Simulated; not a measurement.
**AlMe2(PH2) (C2H8AlP): single points with varied inputs**

How do the results and run time of AlMe2(PH2) (C2H8AlP) respond when the settings are drawn wide?

Computed with an electronic-structure code, Gaussian basis. Level: the settings change from run to run.

## 1. The molecule

The structure was relaxed beforehand with r2SCAN-D4/def2-SVP.

12 atoms, charge 0, spin multiplicity 1.

Atoms are counted from 1 here; the program's logs count them from 0.

Bond lengths: Al1–C2 1.959 Å, Al1–C6 1.958 Å, Al1–P10 2.341 Å, C2–H3 1.105 Å, C2–H4 1.103 Å, C2–H5 1.104 Å, C6–H7 1.105 Å, C6–H8 1.106 Å, C6–H9 1.102 Å, P10–H11 1.429 Å, P10–H12 1.429 Å. Angles: C2–Al1–C6 121.8°, C2–Al1–P10 118.3°, C6–Al1–P10 119.6°, Al1–C2–H3 110.6°, Al1–C2–H4 113.2°, Al1–C2–H5 112.2°, H3–C2–H4 107.1°, H3–C2–H5 105.8°, H4–C2–H5 107.6°, Al1–C6–H7 111.1°, Al1–C6–H8 110.2°, Al1–C6–H9 114.4°, H7–C6–H8 105.7°, H7–C6–H9 107.5°, H8–C6–H9 107.4°, Al1–P10–H11 94.9°, Al1–P10–H12 95.3°, H11–P10–H12 94.9°.

## 2. r2SCAN/6-31G*

This run has rVV10 dispersion.

Contents of in.yaml:

```yaml
crystal:
  periodic: [false, false, false]
  atoms:
    - {symbol: Al, position_ang: [-0.072394, -0.086581, 0.101718]}
    - {symbol: C, position_ang: [1.880956, 0.019454, 0.200078]}
    - {symbol: H, position_ang: [2.232389, -0.229532, 1.218209]}
    - {symbol: H, position_ang: [2.273902, 1.020529, -0.043658]}
    - {symbol: H, position_ang: [2.371634, -0.705455, -0.472575]}
    - {symbol: C, position_ang: [-1.180601, 1.505503, -0.161909]}
    - {symbol: H, position_ang: [-0.922540, 2.017062, -1.106872]}
    - {symbol: H, position_ang: [-0.987382, 2.241554, 0.640106]}
    - {symbol: H, position_ang: [-2.264610, 1.309279, -0.176032]}
    - {symbol: P, position_ang: [-1.095649, -2.146574, 0.539738]}
    - {symbol: H, position_ang: [-2.062313, -2.027127, -0.506271]}
    - {symbol: H, position_ang: [-0.173400, -2.918093, -0.232542]}
basis:
  gaussian: {orbitals: "6-31G*"}
hamiltonian: {xc: {name: r2SCAN}, dispersion: rvv10}
output: {forces: true}
```

On the command line:

```console
$ dft run in.yaml --threads 4 --pin off --events-out ev --progress --plain --max-ram 3916MiB
```

Log, shortened:

```text
Functional definition: r2SCAN+rVV10
  name "r2SCAN+rVV10"
  cite "Furness, Kaplan, Ning, Perdew & Sun, J. Phys. Chem. Lett. 11, 8208 (2020) doi:10.1021/acs.jpclett.0c02405"
  cite "Furness, Kaplan, Ning, Perdew & Sun, J. Phys. Chem. Lett. 11, 9248 (2020) doi:10.1021/acs.jpclett.0c03077"
  cite "Vydrov & Van Voorhis, J. Chem. Phys. 133, 244103 (2010) doi:10.1063/1.3521275"
  cite "Sabatini, Gorni & de Gironcoli, Phys. Rev. B 87, 041108(R) (2013) doi:10.1103/PhysRevB.87.041108"
  cite "Ning et al., Phys. Rev. B 106, 075422 (2022) doi:10.1103/PhysRevB.106.075422"
  parent "r2scan"
[...]
1108 factors; their error is unknown
[...]
mean field -18084.82552144 eV, -664.6050795777 hartree, gradient 3.1e-5 eV, S^2 0.000000; 0 other end points of the search recorded, 0 dependent functions left out
[...]
reference -18084.82553281 eV, -664.6050799956 hartree; 24, 24 occupied and 60, 60 virtual orbitals, 1108 factors
Total energy: -18084.82553281 eV, -664.6050799956 hartree
Atom 0 at    -0.072394    -0.086581     0.101718 Å, force    -0.011447    -0.005654     0.016758 eV/Å
Atom 1 at     1.880956     0.019454     0.200078 Å, force     0.229568    -0.023757     0.027671 eV/Å
Atom 2 at     2.232389    -0.229532     1.218209 Å, force    -0.040573     0.041268    -0.145486 eV/Å
Atom 3 at     2.273902     1.020529    -0.043658 Å, force    -0.062520    -0.148991     0.032820 eV/Å
Atom 4 at     2.371634    -0.705455    -0.472575 Å, force    -0.062134     0.114197     0.092456 eV/Å
Atom 5 at    -1.180601     1.505503    -0.161909 Å, force    -0.113620     0.192723    -0.025775 eV/Å
Atom 6 at    -0.922540     2.017062    -1.106872 Å, force    -0.047892    -0.077629     0.134093 eV/Å
Atom 7 at    -0.987382     2.241554     0.640106 Å, force    -0.044066    -0.099148    -0.116181 eV/Å
Atom 8 at    -2.264610     1.309279    -0.176032 Å, force     0.164190     0.034315     0.000772 eV/Å
Atom 9 at    -1.095649    -2.146574     0.539738 Å, force     0.009188    -0.014720    -0.112896 eV/Å
Atom 10 at    -2.062313    -2.027127    -0.506271 Å, force     0.040065    -0.030290     0.056222 eV/Å
Atom 11 at    -0.173400    -2.918093    -0.232542 Å, force    -0.060758     0.017687     0.039547 eV/Å
Dipole moment:     0.162126     0.258541    -0.225693 e Å
```

Wall time 3.8 s (4 threads of Arm Neoverse V1, shared host).

Largest force 0.232 eV/Å, dipole 1.82 D.

## 3. CAM-B3LYP/aug-cc-pVDZ

Set apart from the defaults: a point charge of -1.00 e beside it.

Changes to in.yaml since step 2:

```diff
@@ -16,4 +16,4 @@
 basis:
-  gaussian: {orbitals: "6-31G*"}
-hamiltonian: {xc: {name: r2SCAN}, dispersion: rvv10}
+  gaussian: {orbitals: aug-cc-pVDZ, point_charges: [{charge: -1.00, position_ang: [5.576, -0.289, 0.289]}]}
+hamiltonian: {xc: {name: CAM-B3LYP}}
 output: {forces: true}
```

Same command.

Log, shortened:

```text
Functional definition: CAM-B3LYP
  name "CAM-B3LYP"
  cite "Yanai, Tew & Handy, Chem. Phys. Lett. 393, 51 (2004) doi:10.1016/j.cplett.2004.06.011"
  cite "Iikura, Tsuneda, Yanai & Hirao, J. Chem. Phys. 115, 3540 (2001) doi:10.1063/1.1383587"
  cite "Becke, Phys. Rev. A 38, 3098 (1988) doi:10.1103/PhysRevA.38.3098"
  cite "Lee, Yang & Parr, Phys. Rev. B 37, 785 (1988) doi:10.1103/PhysRevB.37.785"
  cite "Vosko, Wilk & Nusair, Can. J. Phys. 58, 1200 (1980) doi:10.1139/p80-159"
[...]
  # Exact exchange under (alpha + beta erf(omega r))/r, Becke's under what is left of 1/r.
[...]
1697 factors; integrals over basis functions are off by at most 1.1e-3 eV
846 factors; integrals over basis functions are off by at most 9.7e-6 eV
[...]
mean field -18089.87075766 eV, -664.7904885891 hartree, gradient 6.7e-5 eV, S^2 0.000000; 0 other end points of the search recorded, 0 dependent functions left out
[...]
Atom 2 at     2.232389    -0.229532     1.218209 Å, force     0.082774     0.023158    -0.194898 eV/Å
Atom 3 at     2.273902     1.020529    -0.043658 Å, force     0.029451    -0.204138     0.047043 eV/Å
Atom 4 at     2.371634    -0.705455    -0.472575 Å, force     0.092728     0.152769     0.177685 eV/Å
Atom 5 at    -1.180601     1.505503    -0.161909 Å, force    -0.348180     0.204707    -0.052339 eV/Å
Atom 6 at    -0.922540     2.017062    -1.106872 Å, force     0.001442    -0.084028     0.096003 eV/Å
Atom 7 at    -0.987382     2.241554     0.640106 Å, force     0.007454    -0.102222    -0.072589 eV/Å
Atom 8 at    -2.264610     1.309279    -0.176032 Å, force     0.071732     0.044453    -0.005362 eV/Å
Atom 9 at    -1.095649    -2.146574     0.539738 Å, force    -0.134874    -0.081311    -0.018518 eV/Å
Atom 10 at    -2.062313    -2.027127    -0.506271 Å, force    -0.059266    -0.037755    -0.020796 eV/Å
Atom 11 at    -0.173400    -2.918093    -0.232542 Å, force    -0.005560     0.017957     0.020741 eV/Å
Dipole moment:     0.574322     0.254375    -0.158502 e Å
```

Wall time 5.5 s (4 threads of Arm Neoverse V1, shared host); peak memory 0.64 GiB.

Largest force 0.698 eV/Å, dipole 3.11 D.

## 4. revPBE/def2-SVP

Set apart from the defaults: D3(BJ) with three-body dispersion, high accuracy.

Changes to in.yaml since step 3:

```diff
@@ -16,4 +16,5 @@
 basis:
-  gaussian: {orbitals: aug-cc-pVDZ, point_charges: [{charge: -1.00, position_ang: [5.576, -0.289, 0.289]}]}
-hamiltonian: {xc: {name: CAM-B3LYP}}
-output: {forces: true}
+  gaussian: {orbitals: def2-SVP}
+hamiltonian: {xc: {name: revPBE}, dispersion: d3bjatm}
+accuracy: high
+scf: {omitted_lower_state_checks: [starts]}
```

Launched as before.

Log, shortened:

```text
Functional definition: revPBE
  name "revPBE"
  cite "Zhang & Yang, Phys. Rev. Lett. 80, 890 (1998) doi:10.1103/PhysRevLett.80.890"
  cite "Perdew, Burke & Ernzerhof, Phys. Rev. Lett. 77, 3865 (1996) doi:10.1103/PhysRevLett.77.3865"
[...]
2436 factors; integrals over basis functions are off by at most 1.9e-8 eV
[...]
mean field -18080.35890441 eV, -664.4409344295 hartree, gradient 8.3e-8 eV, S^2 0.000000; 0 other end points of the search recorded, 0 dependent functions left out
reference -18080.35890943 eV, -664.4409346140 hartree; 24, 24 occupied and 80, 80 virtual orbitals, 2436 factors
Total energy: -18080.91003640 eV, -664.4611881567 hartree
Checks for a lower state left out: starts
```

Run time: 2.8 s. Hardware: 4 threads of Arm Neoverse V1, shared host.

## 5. BLYP/def2-SVP

Options: a grid of angular degree 11, finite nuclei, D4 dispersion, the search for lower states set to light.

Changes to in.yaml since step 4:

```diff
@@ -16,5 +16,4 @@
 basis:
-  gaussian: {orbitals: def2-SVP}
-hamiltonian: {xc: {name: revPBE}, dispersion: d3bjatm}
-accuracy: high
-scf: {omitted_lower_state_checks: [starts]}
+  gaussian: {orbitals: def2-SVP, final_grid: {core_spheres: 5, valence_spheres: 4, degree: 11}, nuclear_model: gaussian}
+hamiltonian: {xc: {name: BLYP}, dispersion: d4}
+scf: {lower_state_search: light}
```

Launched as before.

Log:

```text
Functional definition: BLYP
  name "BLYP"
  cite "Becke, Phys. Rev. A 38, 3098 (1988) doi:10.1103/PhysRevA.38.3098"
  cite "Lee, Yang & Parr, Phys. Rev. B 37, 785 (1988) doi:10.1103/PhysRevB.37.785"
  parameter beta = 0.0042
  parameter a = 0.04918
  parameter b = 0.132
  parameter c = 0.2533
  parameter d = 0.349
  exchange = b88_x(beta = beta)
  correlation = lyp_c(a = a, b = b, c = c, d = d)
1180 factors; their error is unknown
mean field evaluation 1: about -18065.6195 eV, gradient 8.1e1 eV
mean field evaluation 2: about -18038.7884 eV, gradient 1.1e2 eV
mean field evaluation 4: about -18082.0651 eV, gradient 9.1e0 eV
mean field evaluation 8: about -18082.3246 eV, gradient 7.5e-1 eV
mean field evaluation 16: about -18082.3262 eV, gradient 3.9e-4 eV
mean field -18082.32622190 eV, -664.5132320140 hartree, gradient 5.4e-5 eV, S^2 0.000000; 0 other end points of the search recorded, 0 dependent functions left out
reference -18082.32632585 eV, -664.5132358341 hartree; 24, 24 occupied and 80, 80 virtual orbitals, 1180 factors
Total energy: -18082.79937456 eV, -664.5306200535 hartree
```

Wall time 0.55 s (4 threads of Arm Neoverse V1, shared host).

## 6. The runs in one table

```tsv
level	charge	multiplicity	geometry	functions	energy (eV)	time
r2SCAN/6-31G*	0	1	relaxed	84	-18084.826	3.8 s
CAM-B3LYP/aug-cc-pVDZ	0	1	relaxed, point charge	172	-18089.871	5.5 s
revPBE/def2-SVP	0	1	relaxed	104	-18080.910	2.8 s
BLYP/def2-SVP	0	1	relaxed	104	-18082.799	0.55 s
```

## 7. Outcome

| quantity | value |
| --- | --- |
| runs | 4 |
| quickest | BLYP/def2-SVP, 0.55 s |
| slowest | CAM-B3LYP/aug-cc-pVDZ, 5.5 s |
| spread of total energies, same state and geometry | 3.9 eV |

**Reading.** Run time spans a factor of 10, from BLYP/def2-SVP to CAM-B3LYP/aug-cc-pVDZ. The jobs differ in tasks and options as well as level. Total energies at one charge and spin differ by 4 eV between levels, so only differences within one level mean anything. At the r2SCAN-D4/def2-SVP geometry and in the same state, runs without warnings or point charges leave forces up to 0.23 eV/Å (r2SCAN/6-31G*).
